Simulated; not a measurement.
# AlH (singlet): one geometry, many settings at distance Al1–H2 = 2.254 Å

What do other methods and options give for AlH (singlet) at this geometry, and how long do they take?

Computed with an electronic-structure code, Gaussian basis. Level: the settings change from run to run.

17 further runs of the same task are left out: 10 that didn't finish, 7 set aside as unsound or not needed.

### Step 1. The geometry

The geometry derives from a PBE0/def2-TZVP stationary point (not a proven minimum). One bond is set to the value named and the two fragments are kept rigid.

2 atoms, charge 0, spin multiplicity 1.

Atoms are counted from 1 here; the program's logs count them from 0.

No contacts short enough for the rule that draws bonds.

### Step 2. FCI/STO-3G

File in.yaml:

```yaml
crystal:
  periodic: [false, false, false]
  atoms:
    - {symbol: Al, position_ang: [0.000000, 0.000000, 0.000000]}
    - {symbol: H, position_ang: [0.000000, 0.000000, 2.254000]}
basis:
  gaussian: {orbitals: STO-3G}
correlation: {method: fci, electrons: outside_noble_gas}
```

Launch:

```bash
$ dft run in.yaml --threads 1 --pin off --events-out ev --progress --plain --max-ram 2393MiB
```

Log:

```text
Functional definition: HF
  name "HF"
  cite "Fock, Z. Phys. 61, 126 (1930) doi:10.1007/BF01340294"
  parent pbe
  exchange = exact_x
  correlation = 0
143 factors; integrals over basis functions are off by at most 2.9e-8 eV
mean field evaluation 1: about -6512.7674 eV, gradient 1.3e1 eV
mean field evaluation 2: about -6512.7781 eV, gradient 1.3e1 eV
mean field evaluation 4: about -6514.5661 eV, gradient 3.2e-1 eV
mean field evaluation 8: about -6514.5615 eV, gradient 5.7e-5 eV
mean field -6514.56148404 eV, -239.4057188100 hartree, gradient 9.6e-7 eV, S^2 0.000000; 0 other end points of the search recorded, 0 dependent functions left out; unrestricted orbitals would lower it
5 core orbitals not correlated: weight in the atoms' cores, before any rotation towards them, 1.000 or more for the frozen orbitals, at most 0.000 for the correlated occupied ones
reference -6514.56148404 eV, -239.4057188100 hartree; 2, 2 occupied and 3, 3 virtual orbitals, 143 factors
state -6516.19965534 eV, -239.4659204951 hartree
Total energy: -6516.19965534 eV, -239.4659204951 hartree
```

It took 0.06 s on 1 thread of Arm Neoverse V2, shared host.

From the report: 28 determinants, symmetry A1.

### Step 3. CISDTQ/def2-SVP

File in.yaml:

```yaml
crystal:
  periodic: [false, false, false]
  atoms:
    - {symbol: Al, position_ang: [0.000000, 0.000000, 0.000000]}
    - {symbol: H, position_ang: [0.000000, 0.000000, 2.254000]}
basis:
  gaussian: {orbitals: def2-SVP}
correlation: {active_space: {ras: {orbitals: [2, 0, 16], electrons: 4, max_holes: 4, max_particles: 4}, fixed_orbitals: true}}
accuracy: high
scf: {lower_state_search: off}
```

Launched as before.

Log:

```text
Functional definition: HF
  name "HF"
  cite "Fock, Z. Phys. 61, 126 (1930) doi:10.1007/BF01340294"
  parent pbe
  exchange = exact_x
  correlation = 0
these checks for a lower state are left out or cut short: stability, starts, cluster_reference, orbital_swaps, neighbouring_geometries, increment
350 factors; integrals over basis functions are off by at most 5.2e-9 eV
mean field evaluation 1: about -6593.6426 eV, gradient 8.4e0 eV
mean field evaluation 2: about -6593.6433 eV, gradient 8.4e0 eV
mean field evaluation 4: about -6594.2823 eV, gradient 5.4e-1 eV
mean field evaluation 8: about -6594.2849 eV, gradient 1.6e-4 eV
mean field -6594.28494406 eV, -242.3355019273 hartree, gradient 1.8e-8 eV, S^2 0.000000; 0 other end points of the search recorded, 0 dependent functions left out
reference -6594.28494406 eV, -242.3355019273 hartree; 7, 7 occupied and 16, 16 virtual orbitals, 350 factors
state -6596.31588022 eV, -242.4101374544 hartree
Total energy: -6596.31588022 eV, -242.4101374544 hartree
Checks for a lower state left out: stability, starts, cluster_reference, orbital_swaps, neighbouring_geometries, increment
```

Run time: 0.57 s. Hardware: 1 thread of Arm Neoverse V2, shared host.

From the report: 6,129 determinants.

### Step 4. CCSD on UHF/pcseg-2

File in.yaml:

```yaml
crystal:
  periodic: [false, false, false]
  atoms:
    - {symbol: Al, position_ang: [0.000000, 0.000000, 0.000000]}
    - {symbol: H, position_ang: [0.000000, 0.000000, 2.254000]}
basis:
  gaussian: {orbitals: pcseg-2}
magnetization: {spin_polarized: true, initial_magnetization: 0}
correlation: {method: ccsd, electrons: valence}
scf: {lower_state_search: full}
```

Same command.

Log, cut to the lines that bear on the results:

```text
Functional definition: HF
  name "HF"
  cite "Fock, Z. Phys. 61, 126 (1930) doi:10.1007/BF01340294"
  parent pbe
[...]
291 factors; integrals over basis functions are off by at most 9.1e-4 eV
[...]
mean field -6596.51129102 eV, -242.4173186691 hartree, gradient 1.9e-6 eV, S^2 0.000000; 5 other end points of the search recorded, 0 dependent functions left out
determinant -6596.51129102 eV, -242.4173186691 hartree, with singles and doubles -6598.72384279 eV, -242.4986284468 hartree
determinant -6595.18430523 eV, -242.3685528407 hartree, with singles and doubles -6596.57661904 eV, -242.4197194295 hartree
5 core orbitals not correlated: weight in the atoms' cores, before any rotation towards them, 1.000 or more for the frozen orbitals, at most 0.000 for the correlated occupied ones
reference -6596.51129102 eV, -242.4173186691 hartree; 2, 2 occupied and 41, 41 virtual orbitals, 291 factors
second order -1.57039091 eV of doubles, -0.00000000 eV of singles
cycle   1  -2.14048423 eV  change   -5.1e-2 eV  update   1.8e-2
[...]
cycle   9  -2.15174047 eV  change    2.7e-6 eV  update   3.9e-6
Total energy: -6598.66303149 eV, -242.4963936729 hartree
```

Run time: 0.72 s. Hardware: 1 thread of Arm Neoverse V2, shared host.

From the report: ⟨S²⟩ of the determinant 0.000 (pure singlet: 0.00); correlation -2.1517 eV; T1 0.022; largest double amplitude 0.10.

### Step 5. CCSD on RHF/cc-pVQZ

File in.yaml:

```yaml
crystal:
  periodic: [false, false, false]
  atoms:
    - {symbol: Al, position_ang: [0.000000, 0.000000, 0.000000]}
    - {symbol: H, position_ang: [0.000000, 0.000000, 2.254000]}
basis:
  gaussian: {orbitals: cc-pVQZ}
magnetization: {spin_polarized: false}
correlation: {method: ccsd, electrons: outside_noble_gas}
```

The command is unchanged.

Log, cut to the lines that bear on the results:

```text
Functional definition: HF
  name "HF"
  cite "Fock, Z. Phys. 61, 126 (1930) doi:10.1007/BF01340294"
  parent pbe
[...]
521 factors; integrals over basis functions are off by at most 1.1e-3 eV
[...]
mean field -6596.79790135 eV, -242.4278514044 hartree, gradient 5.8e-6 eV, S^2 0.000000; 0 other end points of the search recorded, 0 dependent functions left out
5 core orbitals not correlated: weight in the atoms' cores, before any rotation towards them, 1.000 or more for the frozen orbitals, at most 0.000 for the correlated occupied ones
reference -6596.79790135 eV, -242.4278514044 hartree; 2, 2 occupied and 82, 82 virtual orbitals, 521 factors
second order -1.79956598 eV of doubles, -0.00000000 eV of singles
cycle   1  -2.12472935 eV  change   -3.3e-1 eV  update   7.0e-2
[...]
cycle  10  -2.37399174 eV  change    3.8e-6 eV  update   4.3e-6
Total energy: -6599.17189309 eV, -242.5150939916 hartree
```

Wall time 0.96 s (1 thread of Arm Neoverse V2, shared host).

From the report: correlation -2.3740 eV; T1 0.022; largest double amplitude 0.09.

### Step 6. CISD/aug-cc-pVDZ

File in.yaml:

```yaml
crystal:
  periodic: [false, false, false]
  atoms:
    - {symbol: Al, position_ang: [0.000000, 0.000000, 0.000000]}
    - {symbol: H, position_ang: [0.000000, 0.000000, 2.254000]}
basis:
  gaussian: {orbitals: aug-cc-pVDZ}
correlation: {active_space: {ras: {orbitals: [7, 0, 29], electrons: 14, max_holes: 2, max_particles: 2}, fixed_orbitals: true}}
accuracy: high
output: {forces: true}
```

The command is unchanged.

Log:

```text
Functional definition: HF
  name "HF"
  cite "Fock, Z. Phys. 61, 126 (1930) doi:10.1007/BF01340294"
  parent pbe
  exchange = exact_x
  correlation = 0
622 factors; integrals over basis functions are off by at most 2.9e-9 eV
mean field evaluation 1: about -6595.9167 eV, gradient 8.5e0 eV
mean field evaluation 2: about -6595.9171 eV, gradient 8.5e0 eV
mean field evaluation 4: about -6596.5924 eV, gradient 6.9e-1 eV
mean field evaluation 8: about -6596.5989 eV, gradient 1.4e-4 eV
mean field -6596.59893640 eV, -242.4205395773 hartree, gradient 2.6e-8 eV, S^2 0.000000; 0 other end points of the search recorded, 0 dependent functions left out
reference -6596.59893640 eV, -242.4205395773 hartree; 7, 7 occupied and 29, 29 virtual orbitals, 622 factors
state -6598.83086359 eV, -242.5025613889 hartree
the calculation of the forces begins
Total energy: -6598.83086359 eV, -242.5025613889 hartree
Atom 0 at     0.000000     0.000000     0.000000 Å, force     0.000000     0.000000     1.967930 eV/Å
Atom 1 at     0.000000     0.000000     2.254000 Å, force    -0.000000    -0.000000    -1.967930 eV/Å
Dipole moment:    -0.000000     0.000000    -0.532584 e Å
```

Run time: 1.9 s. Hardware: 1 thread of Arm Neoverse V2, shared host.

From the report: 16,646 determinants.

### Step 7. CCSD/x2c-TZVPPall

File in.yaml:

```yaml
crystal:
  periodic: [false, false, false]
  atoms:
    - {symbol: Al, position_ang: [0.000000, 0.000000, 0.000000]}
    - {symbol: H, position_ang: [0.000000, 0.000000, 2.254000]}
basis:
  gaussian: {orbitals: x2c-TZVPPall}
magnetization: {spin_polarized: true, initial_magnetization: 0}
hamiltonian: {xc: {name: B3LYP}}
correlation: {method: ccsd, electrons: outside_noble_gas}
output: {forces: true}
```

Same command.

Log, cut to the lines that bear on the results:

```text
Functional definition: B3LYP
  name "B3LYP"
  cite "Stephens, Devlin, Chabalowski & Frisch, J. Phys. Chem. 98, 11623 (1994) doi:10.1021/j100096a001"
  cite "Becke, Phys. Rev. A 38, 3098 (1988) doi:10.1103/PhysRevA.38.3098"
  cite "Lee, Yang & Parr, Phys. Rev. B 37, 785 (1988) doi:10.1103/PhysRevB.37.785"
  cite "Vosko, Wilk & Nusair, Can. J. Phys. 58, 1200 (1980) doi:10.1139/p80-159"
[...]
318 factors; integrals over basis functions are off by at most 1.4e-3 eV
[...]
mean field -6623.68010152 eV, -243.4157540392 hartree, gradient 1.4e-6 eV, S^2 0.000000; 2 other end points of the search recorded, 0 dependent functions left out
5 core orbitals not correlated: weight in the atoms' cores, before any rotation towards them, 1.000 or more for the frozen orbitals, at most 0.000 for the correlated occupied ones
reference -6608.23223230 eV, -242.8480553162 hartree; 2, 2 occupied and 49, 49 virtual orbitals, 318 factors
second order -1.77681461 eV of doubles, -0.09661484 eV of singles
cycle   1  -2.19902251 eV  change   -3.3e-1 eV  update   6.7e-2
[...]
cycle  12  -2.42127540 eV  change   -3.6e-7 eV  update   2.6e-7
[...]
Total energy: -6610.65350770 eV, -242.9370355460 hartree
Relativity: scalar
Atom 0 at     0.000000     0.000000     0.000000 Å, force    -0.000000    -0.000000     2.072020 eV/Å
Atom 1 at     0.000000     0.000000     2.254000 Å, force    -0.000000     0.000000    -2.072020 eV/Å
Dipole moment:     0.000000    -0.000000    -0.488216 e Å
```

It took 3 s on 1 thread of Arm Neoverse V2, shared host.

From the report: ⟨S²⟩ of the determinant 0.000 (pure singlet: 0.00); correlation -2.4213 eV; T1 0.015; largest double amplitude 0.12. The orbitals are Kohn-Sham ones, so correlation energy and T1 don't compare with those on Hartree-Fock orbitals.

### Step 8. All runs side by side

Where basis and cores are those of an earlier FCI/cc-pVQZ run (-6599.2464 eV), and the state is the same kind, the miss against it is given.

| level | correlated | functions | energy (eV) | from FCI (meV) | time |
| --- | --- | --- | --- | --- | --- |
| FCI/STO-3G | outside noble gas | 10 | -6516.1997 |  | 0.06 s |
| CISDTQ/def2-SVP | outside noble gas | 23 | -6596.3159 |  | 0.57 s |
| CCSD on UHF/pcseg-2 | valence | 48 | -6598.6630 |  | 0.72 s |
| CCSD on RHF/cc-pVQZ | outside noble gas | 89 | -6599.1719 | 74.5 | 0.96 s |
| CISD/aug-cc-pVDZ | all | 36 | -6598.8309 |  | 1.9 s |
| CCSD/x2c-TZVPPall (on B3LYP orbitals) | outside noble gas | 56 | -6610.6535 |  | 3 s |

### Step 9. What came out

| quantity | value |
| --- | --- |
| runs | 6 |
| quickest | FCI/STO-3G, 0.06 s |
| slowest | CCSD/x2c-TZVPPall (on B3LYP orbitals), 3 s |

Total energies in different bases, with other cores or another treatment of relativity can't be set against each other. CCSD/x2c-TZVPPall (on B3LYP orbitals) took 49 times as long as FCI/STO-3G; the jobs differ in more than the method.
